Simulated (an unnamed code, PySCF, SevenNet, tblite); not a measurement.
How well does each level of theory give the lattice constant a of zinc-blende AlAs?

Reference value: 5.649 Å (measured, static lattice: zero-point anharmonic expansion removed; as tabulated in Mejia-Rodriguez and Trickey (2018), arXiv:1807.09216).

```tsv
level (code)	value (Å)
GFN1-xTB (tblite)	5.580
SevenNet-l3i5 (SevenNet)	5.735
LDA (unnamed code)	5.629
PBE (unnamed code)	…
PBE-D3(BJ) (unnamed code)	5.665
PBE-D4 (unnamed code)	5.664
HSE06 (unnamed code)	5.682
Hartree–Fock (PySCF)	…
MP2 (PySCF)	…
```

Task: Complete the blanks.

Result: 
- PBE (unnamed code), value (Å): 5.728
- Hartree–Fock (PySCF), value (Å): 5.718 ± 0.02
- MP2 (PySCF), value (Å): 5.620 ± 0.02

Errors against the reference: GFN1-xTB -1.22 %, SevenNet-l3i5 +1.52 %, LDA -0.35 %, PBE +1.40 %, PBE-D3(BJ) +0.28 %, PBE-D4 +0.27 %, HSE06 +0.58 %, Hartree–Fock +1.22 %, MP2 -0.51 %.

Nearest, and too close to rank with a margin of 0.10 % (twice that across the reference) picked here for doubts on the reference and the settings: PBE-D4 (+0.27 %), PBE-D3(BJ) (+0.28 %), LDA (-0.35 %). Within its bar of ± 0.02 Å, MP2 (-0.51 %) may be as near. SevenNet-l3i5 (+1.52 %) has the largest printed miss, but within its bar Hartree–Fock (+1.22 %) may miss by as much. Within 2 %: GFN1-xTB, SevenNet-l3i5, LDA, PBE, PBE-D3(BJ), PBE-D4, HSE06, Hartree–Fock, MP2. The least costly first-principles kind among them: DFT without exact exchange (LDA, PBE, PBE-D3(BJ), PBE-D4).

A ± on a computed value is a rough bar: the spread of its extrapolation, a floor set from checks against published values, or a statistical error. GFN1-xTB: the method was fitted mainly to molecules. GFN1-xTB: the run uses a supercell at the zone centre in place of a k mesh. Cutoffs and k meshes differ between the levels. The unnamed code's density-functional and Hartree–Fock values are scalar-relativistic unless marked +SOC, with PAW data made under PBE.

Machine-learned potentials (SevenNet-l3i5) are trained on DFT data, which may include these solids.

Differences are worked out from the printed values.
